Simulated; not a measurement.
According to r²SCAN (plane waves, PAW), Se in the trigonal Se type structure (P3_121) relaxes to a = 4.506 Å, c = 4.991 Å. Se has 2 nearest neighbours from 2.37 Å (bent).

It is gapped at this level: 1.33 eV (indirect). The valence maximum lies at L and the conduction minimum at H (2 equivalent valleys).

Measured, for comparison: gap (eV) 1.95 [optical gap; temperature not stated; as given in Hadeel Moustafa, Jiban Kangsabanik, Fabian Bertoldo et al., Physical Review Materials (2024), arXiv:2306.05092] against 1.33 (no spin–orbit coupling). The calculation is for a static lattice.

The r²SCAN relaxation kept the symmetry of its start. A crystal of weakly bound chains computed without a dispersion correction: the cell and the soft elastic constants depend strongly on that. Scalar-relativistic: spin–orbit coupling is off unless named, which matters more the heavier the elements.

Potentials: the later of the program's two PAW sets.
